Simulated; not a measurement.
In DFT-r²SCAN with PAW potentials, GePt in the orthorhombic phase (Pnma; Ge on 4c, Pt on 4c) relaxes to a = 5.774 Å, b = 3.720 Å, c = 6.109 Å. Against the elements it lies at -473 meV/atom, with no fitted shifts.

Electronic character: metallic (no gap).

Measured, for comparison: ΔH_f (eV/atom) -0.47 [room temperature; 298 K; as given in Amanda Wang, Ryan Kingsbury, Matthew McDermott et al., Scientific Reports (2021), doi:10.1038/s41598-021-94550-5] against -0.47. The calculation is for a static lattice.

The r²SCAN relaxation kept the symmetry of its start. The run is not spin-polarised. The references are the lowest solids computed at this level, not always the standard phases. Scalar-relativistic: spin–orbit coupling is off unless named, which matters more the heavier the elements.

Potentials: the earlier of the program's two PAW sets. The files were generated under PBE; for other functionals the program regenerates the frozen cores, and for LDA and PBEsol the local potential too.
